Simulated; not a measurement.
According to plane-wave PAW PBE, Na₂Te in the anti-fluorite structure (Fm-3m) relaxes to a = 7.331 Å. Na has 4 nearest neighbours from 3.17 Å (tetrahedral); Te has 8 nearest neighbours from 3.17 Å (cubic). Against the elements it lies at -0.94 eV/atom, with no fitted shifts.

The Kohn–Sham gap is 2.03 eV (direct). The valence maximum lies at Γ and the conduction minimum at Γ. Electrons at the band edge weigh 0.21 mₑ (isotropic).

The bulk modulus is 19.1 GPa.

Measured, for comparison: ΔH_f (eV/atom) -1.16 [room temperature; 298 K; as given in Amanda Wang, Ryan Kingsbury, Matthew McDermott et al., Scientific Reports (2021), doi:10.1038/s41598-021-94550-5] against -0.94. The calculation is for a static lattice.

The workflow started from an entry of the Crystallography Open Database (COD). Its standing as an ambient phase is unchecked. The PBE relaxation kept the symmetry of its start; its stability against distortions is not shown here. The references are the lowest solids computed at this level, not always the standard phases. Scalar-relativistic: spin–orbit coupling is off unless named, which matters more the heavier the elements.

Potentials: the later of the program's two PAW sets.
